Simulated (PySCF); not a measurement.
The aim was a calculation of CH4, triplet, at the geometry of the source list (a higher spin typed on purpose: for a closed-shell molecule this is an excited state) with PySCF with PBE0/cc-pVDZ.

The PySCF input:
```python
from pyscf import gto, scf, dft

mol = gto.Mole()
mol.atom = '''
C    -0.00000000   -0.00000000    0.00000000
H    -0.70640000   -0.28200000   -0.76870000
H     0.11510000    1.07520000    0.00700000
H    -0.36470000   -0.32970000    0.96310000
H     0.43020000   -0.20857500   -0.09063000
'''
mol.basis = 'cc-pvdz'
mol.charge = 0
mol.spin = 2
mol.verbose = 4
mol.build()

mf = dft.UKS(mol)
mf.xc = 'pbe0'
mf.kernel()
```

It wrote (shortened):

```
PySCF version 2.14.0

[INPUT] verbose = 4
[INPUT] num. atoms = 5
[INPUT] num. electrons = 10
[INPUT] charge = 0
[INPUT] spin (= nelec alpha-beta = 2S) = 2
[INPUT] symmetry False subgroup None
[INPUT] Mole.unit = angstrom
[INPUT] Symbol           X                Y                Z      unit          X                Y                Z       unit  Magmom
[INPUT]  1 C      0.000000000000   0.000000000000   0.000000000000 AA    0.000000000000   0.000000000000   0.000000000000 Bohr   0.0
[INPUT]  2 H     -0.706400000000  -0.282000000000  -0.768700000000 AA   -1.334902534393  -0.532902767127  -1.452632471953 Bohr   0.0
[INPUT]  3 H      0.115100000000   1.075200000000   0.007000000000 AA    0.217507476937   2.031833529132   0.013228082872 Bohr   0.0
[INPUT]  4 H     -0.364700000000  -0.329700000000   0.963100000000 AA   -0.689183117629  -0.623042703269   1.819995230569 Bohr   0.0
[INPUT]  5 H      0.430200000000  -0.208575000000  -0.090630000000 AA    0.812960178788  -0.394149626431  -0.171265878669 Bohr   0.0

nuclear repulsion = 17.430055620143
number of shells = 17
number of NR pGTOs = 54
number of NR cGTOs = 34
basis = cc-pvdz
ecp = {}

******** <class 'pyscf.dft.uks.UKS'> ********
method = UKS
initial guess = minao
damping factor = 0
level_shift factor = 0
DIIS = <class 'pyscf.scf.diis.CDIIS'>
diis_start_cycle = 1
diis_space = 8
diis_damp = 0
SCF conv_tol = 1e-09
SCF conv_tol_grad = None
SCF max_cycles = 50
direct_scf = True
direct_scf_tol = 1e-13
number electrons alpha = 6  beta = 4
XC library pyscf.dft.libxc version 7.1.2
    S. Lehtola, C. Steigemann, M. J. T. Oliveira, and M. A. L. Marques,  SoftwareX 7, 1–5 (2018)
XC functionals = pbe0
    C. Adamo and V. Barone,  J. Chem. Phys. 110, 6158 (1999)
    M. Ernzerhof and G. E. Scuseria,  J. Chem. Phys. 110, 5029 (1999)
radial grids:
    Treutler-Ahlrichs [JCP 102, 346 (1995); DOI:10.1063/1.469408] (M4) radial grids

becke partition: Becke, JCP 88, 2547 (1988); DOI:10.1063/1.454033
pruning grids: <function nwchem_prune>
grids dens level: 3
symmetrized grids: False
atomic radii adjust function: <function treutler_atomic_radii_adjust>
small_rho_cutoff = 0
Set gradient conv threshold to 3.16228e-05
tot grids = 53352
init E= -39.9065546804628

cycle= 1 E= -38.9512624122005  delta_E= 0.955  |g|= 0.271  |ddm|= 6.62

cycle= 2 E= -38.9741592914144  delta_E= -0.0229  |g|= 0.184  |ddm|= 2.26

cycle= 3 E= -38.9919928993663  delta_E= -0.0178  |g|= 0.0224  |ddm|= 0.647

cycle= 4 E= -38.992508274633  delta_E= -0.000515  |g|= 0.00526  |ddm|= 0.293

cycle= 5 E= -38.9927005630838  delta_E= -0.000192  |g|= 0.00439  |ddm|= 0.281

cycle= 6 E= -38.992810299257  delta_E= -0.00011  |g|= 0.0032  |ddm|= 0.184

cycle= 7 E= -38.992902911161  delta_E= -9.26e-05  |g|= 0.00323  |ddm|= 0.123

cycle= 8 E= -38.9929421690002  delta_E= -3.93e-05  |g|= 0.00328  |ddm|= 0.0493

cycle= 9 E= -38.9926737403797  delta_E= 0.000268  |g|= 0.00225  |ddm|= 0.397

cycle= 10 E= -38.9925921687888  delta_E= 8.16e-05  |g|= 0.00106  |ddm|= 0.292

cycle= 11 E= -38.9925916638232  delta_E= 5.05e-07  |g|= 0.000627  |ddm|= 0.0535

cycle= 12 E= -38.9925924362935  delta_E= -7.72e-07  |g|= 0.000424  |ddm|= 0.0151

cycle= 13 E= -38.9925946705654  delta_E= -2.23e-06  |g|= 0.000152  |ddm|= 0.0113

cycle= 14 E= -38.9925948299109  delta_E= -1.59e-07  |g|= 6.25e-05  |ddm|= 0.00399

cycle= 15 E= -38.9925948353227  delta_E= -5.41e-09  |g|= 1.72e-05  |ddm|= 0.00125

cycle= 16 E= -38.9925948356548  delta_E= -3.32e-10  |g|= 6.22e-06  |ddm|= 0.000492

Extra cycle  E= -38.9925948357288  delta_E= -7.39e-11  |g|= 5.97e-06  |ddm|= 0.00016
converged SCF energy = -38.9925948357288  <S^2> = 2.0036571  2S+1 = 3.0024371
```

Find the mistake and give the fix.

Atom 5 was placed far too close to atom 1. The run ends without an error, but with the wrong result: -38.99259 Eh against -40.04404 Eh for the correct input (659.8 kcal/mol). Signs: nuclear repulsion 17.43 Eh in place of 13.54 Eh. Mend: move it back to a bonding distance.
```diff
 mol.atom = '''
-C    -0.00000000   -0.00000000    0.00000000
-H    -0.70640000   -0.28200000   -0.76870000
-H     0.11510000    1.07520000    0.00700000
-H    -0.36470000   -0.32970000    0.96310000
-H     0.43020000   -0.20857500   -0.09063000
+    C    -0.000000   -0.000000    0.000000
+    H    -0.706400   -0.282000   -0.768700
+    H     0.115100    1.075200    0.007000
+    H    -0.364700   -0.329700    0.963100
+    H     0.956000   -0.463500   -0.201400
 '''
```
